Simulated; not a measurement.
# AlH4PSi: trial inputs and their diagnosis

3 inputs were typed for AlH4PSi. Each is run as it stands; the log then has to tell whether the result can be used.

Computed with an electronic-structure code, Gaussian basis. Level: the settings change from run to run.

**1. The molecule**

An earlier PBE0-D4 in a triple-zeta def2 set relaxation fixed the geometry.

SMILES `[AlH]1[SiH2][PH]1`, 7 atoms, charge 0, spin multiplicity 1.

Atoms are counted from 1 here; the program's logs count them from 0.

Bond lengths: Al1–Si2 2.335 Å, Al1–P3 2.313 Å, Al1–H4 1.577 Å, Si2–P3 2.326 Å, Si2–H5 1.487 Å, Si2–H6 1.486 Å, P3–H7 1.448 Å. Angles: Si2–Al1–P3 60.1°, Si2–Al1–H4 158.4°, P3–Al1–H4 140.4°, Al1–Si2–P3 59.5°, Al1–Si2–H5 131.0°, Al1–Si2–H6 117.2°, P3–Si2–H5 117.2°, P3–Si2–H6 106.6°, H5–Si2–H6 110.3°, Al1–P3–Si2 60.4°, Al1–P3–H7 72.5°, Si2–P3–H7 89.4°.

**2. Attempt 1**

in.yaml

```yaml
crystal:
  periodic: [false, false, false]
  atoms:
    - {symbol: Al, position_ang: [-1.132539, -0.563049, -0.535589]}
    - {symbol: Si, position_ang: [0.346890, 1.005478, 0.360085]}
    - {symbol: P, position_ang: [0.627282, -1.262873, 0.792945]}
    - {symbol: H, position_ang: [-2.256576, -1.151333, -1.472476]}
    - {symbol: H, position_ang: [1.493812, 1.726385, -0.252457]}
    - {symbol: H, position_ang: [-0.033448, 1.640701, 1.648816]}
    - {symbol: H, position_ang: [1.015878, -1.463208, -0.587024]}
basis:
  gaussian: {orbitals: cc-pVTZ-PP}
total_charge: 1
magnetization: {spin_polarized: true, initial_magnetization: 1}
hamiltonian: {xc: {name: PBE-QIDH}, pseudopotentials: {relativity: none}}
```

On the command line:

```
$ dft run in.yaml --threads 2 --pin off --events-out ev --progress --plain --max-ram 4352MiB
```

What it wrote:

```text
Functional definition: PBE-QIDH
  name "PBE-QIDH"
  cite "Brémond, Sancho-García, Pérez-Jiménez & Adamo, J. Chem. Phys. 141, 031101 (2014) doi:10.1063/1.4890314"
  cite "Perdew, Burke & Ernzerhof, Phys. Rev. Lett. 77, 3865 (1996) doi:10.1103/PhysRevLett.77.3865"
  parameter a = 3^(-1/3)
  parameter c = 1/3
  exchange = (1 - a)*pbe_x + a*exact_x
  correlation = (1 - c)*pbe_c + c*(mp2_os + mp2_ss)
Error: <dir> the basis set cc-pVTZ-PP has no functions for Al
```

Wall time 0.05 s (2 threads of INTEL XEON PLATINUM 8581C at 2.10GHz, shared host).

Diagnosis: Refused before any calculation. The basis set is misnamed or doesn't suit the job. It also asks for charge 1 and multiplicity 2, another species or state than the molecule above. Fix: name an orbital basis set that the library holds for every element here, and set charge and spin to those of the species named.

**3. Attempt 2**

in.yaml

```yaml
crystal:
  periodic: [false, false, false]
  atoms:
    - {symbol: Al, position_ang: [-1.247877, -0.591139, -0.542413]}
    - {symbol: Si, position_ang: [0.295787, 1.061317, 0.327985]}
    - {symbol: P, position_ang: [0.617831, -1.231551, 0.801978]}
    - {symbol: H, position_ang: [-2.450416, -1.106015, -1.435753]}
    - {symbol: H, position_ang: [1.492894, 1.776885, -0.275720]}
    - {symbol: H, position_ang: [-0.014561, 1.533284, 1.544460]}
    - {symbol: H, position_ang: [1.228555, -1.559583, -0.647905]}
basis:
  gaussian: {orbitals: "6-31G*"}
total_charge: 1
magnetization: {spin_polarized: true, initial_magnetization: 1}
hamiltonian: {xc: {name: PBE-QIDH}}
scf: {lower_state_search: off}
relax: {f_tol: 0.001, max_steps: 3}
output: {forces: true}
```

Launched as before.

What it wrote:

```text
Functional definition: PBE-QIDH
  name "PBE-QIDH"
  cite "Brémond, Sancho-García, Pérez-Jiménez & Adamo, J. Chem. Phys. 141, 031101 (2014) doi:10.1063/1.4890314"
  cite "Perdew, Burke & Ernzerhof, Phys. Rev. Lett. 77, 3865 (1996) doi:10.1103/PhysRevLett.77.3865"
  parameter a = 3^(-1/3)
  parameter c = 1/3
  exchange = (1 - a)*pbe_x + a*exact_x
  correlation = (1 - c)*pbe_c + c*(mp2_os + mp2_ss)
these checks for a lower state are left out or cut short: starts, cluster_reference, orbital_swaps, neighbouring_geometries, increment
656 factors; integrals over basis functions are off by at most 5.0e-4 eV
mean field evaluation 1: about -23795.6337 eV, gradient 1.2e1 eV
mean field evaluation 2: about -23795.6761 eV, gradient 1.2e1 eV
mean field evaluation 4: about -23797.0601 eV, gradient 1.5e0 eV
mean field evaluation 8: about -23797.0965 eV, gradient 2.7e-1 eV
mean field evaluation 16: about -23797.1013 eV, gradient 4.5e-3 eV
mean field -23797.10132981 eV, -874.5273436160 hartree, gradient 6.4e-6 eV, S^2 0.771251; 0 other end points of the search recorded, 0 dependent functions left out
15 core orbitals not correlated: weight in the atoms' cores, before any rotation towards them, 1.000 or more for the frozen orbitals, at most 0.000 for the correlated occupied ones
reference -23797.10134279 eV, -874.5273440929 hartree; 8, 7 occupied and 42, 43 virtual orbitals, 656 factors
second order -6.97386450 eV of doubles, -0.00000000 eV of singles
the calculation of the forces begins
mean field evaluation 32: about -23797.1013 eV, gradient 6.4e-6 eV
relax step   1: F+E_penalty+E_count = -23799.42595131 eV  Δ(F+E_penalty+E_count) = +0.000e0 eV  max|allowed force component| = 3.201e0 eV/Å  Δτ_max = 0.0000 Å  (38 SCF iters, accepted)
these checks for a lower state are left out or cut short: starts, cluster_reference, orbital_swaps, neighbouring_geometries, increment
656 factors; integrals over basis functions are off by at most 5.2e-4 eV
mean field -23797.97879167 eV, -874.5595897445 hartree, gradient 1.5e-6 eV, S^2 0.764268; 0 other end points of the search recorded, 0 dependent functions left out
15 core orbitals not correlated: weight in the atoms' cores, before any rotation towards them, 1.000 or more for the frozen orbitals, at most 0.000 for the correlated occupied ones
reference -23797.97880482 eV, -874.5595902278 hartree; 8, 7 occupied and 42, 43 virtual orbitals, 656 factors
second order -6.91921473 eV of doubles, -0.00000000 eV of singles
the calculation of the forces begins
relax step   2: F+E_penalty+E_count = -23800.28519658 eV  Δ(F+E_penalty+E_count) = -8.592e-1 eV  max|allowed force component| = 6.805e-1 eV/Å  Δτ_max = 0.1946 Å  (40 SCF iters, accepted)
these checks for a lower state are left out or cut short: starts, cluster_reference, orbital_swaps, neighbouring_geometries, increment
656 factors; integrals over basis functions are off by at most 5.1e-4 eV
mean field -23798.03153679 eV, -874.5615280921 hartree, gradient 2.4e-6 eV, S^2 0.762843; 0 other end points of the search recorded, 0 dependent functions left out
15 core orbitals not correlated: weight in the atoms' cores, before any rotation towards them, 1.000 or more for the frozen orbitals, at most 0.000 for the correlated occupied ones
reference -23798.03155008 eV, -874.5615285803 hartree; 8, 7 occupied and 42, 43 virtual orbitals, 656 factors
second order -6.89722179 eV of doubles, -0.00000000 eV of singles
the calculation of the forces begins
relax step   3: F+E_penalty+E_count = -23800.33061073 eV  Δ(F+E_penalty+E_count) = -4.541e-2 eV  max|allowed force component| = 2.131e-1 eV/Å  Δτ_max = 0.1556 Å  (36 SCF iters, accepted)
Error: geometry relaxation did not converge after 3 steps: max|allowed force component| = 2.13e-1 eV/Å (threshold 1.0e-3). Raise `relax.max_steps` over both its present limit and 3, loosen `relax.f_tol`, or start from a geometry closer to equilibrium. Where this run's directory can be resumed (`checkpoint.write`), a resume goes on for up to `relax.max_steps` more
```

Run time: 10 s. Hardware: 2 threads of INTEL XEON PLATINUM 8581C at 2.10GHz, shared host.

What is wrong: The run did not converge. The relaxation is allowed too few steps for its threshold. The start was also shaken off the relaxed geometry, so there is far to go. It also asks for charge 1 and multiplicity 2, another species or state than the molecule above. Cure: raise relax.max_steps, and set charge and spin to those of the species named.

**4. Attempt 3**

in.yaml

```yaml
crystal:
  periodic: [false, false, false]
  atoms:
    - {symbol: Al, position_ang: [-1.158987, -0.585141, -0.514929]}
    - {symbol: Si, position_ang: [0.344785, 1.017108, 0.376698]}
    - {symbol: P, position_ang: [0.677955, -1.282428, 0.805786]}
    - {symbol: H, position_ang: [-2.306099, -1.180873, -1.496478]}
    - {symbol: H, position_ang: [1.513268, 1.748697, -0.219397]}
    - {symbol: H, position_ang: [-0.009332, 1.648153, 1.652900]}
    - {symbol: H, position_ang: [1.006416, -1.507245, -0.580555]}
basis:
  gaussian: {orbitals: cc-pVDZ}
hamiltonian: {xc: {name: HSE06}, dispersion: d3bjatm}
accuracy: high
scf: {lower_state_search: light}
outputs: {forces: true}
```

Launched as before.

What it wrote:

```text
Error: YAML parse error: error: line 16 column 1: unknown field `outputs`, expected one of crystal, accuracy, basis, kpoints, hamiltonian, magnetization, projection, total_charge, correlation, batch, efield, external_charges, scf, relax, neb, saddle, md, ramp, phonons, dielectric, real_time, elastic, magnetic_configurations, gw, evaluate, workflow, output, checkpoint, execution
  --> <input>:16:1
   |
14 | accuracy: high
15 | scf: {lower_state_search: light}
16 | outputs: {forces: true}
   | ^ unknown field `outputs`, expected one of crystal, accuracy, basis, kpoints, hamiltonian, magnetization, projection, total_charge, correlation, batch, efield, external_charges, scf, relax, neb, saddle, md, ramp, phonons, dielectric, real_time, elastic, magnetic_configurations, gw, evaluate, workflow, output, checkpoint, execution
```

It took 0.05 s on 2 threads of INTEL XEON PLATINUM 8581C at 2.10GHz, shared host.

What is wrong: Refused before any calculation. The input holds a key that doesn't belong there. Its coordinates are also moved off the relaxed structure. To mend it, remove the key, or spell it as the input reference has it.

**5. Summary**

```tsv
attempt	level	ended	cause	time
1	PBE-QIDH/cc-pVTZ-PP	refused	the basis set is misnamed or doesn't suit the job	0.05 s
2	PBE-QIDH/6-31G*	not converged	the relaxation is allowed too few steps for its threshold	10 s
3	HSE06/cc-pVDZ	refused	the input holds a key that doesn't belong there	0.05 s
```

2 refused, 1 not converged. A refusal costs next to no computing time.

Hardware used for the timed run behind this: 2 threads of Intel Xeon Platinum 8581C. The machine was shared, and the program was a development build.
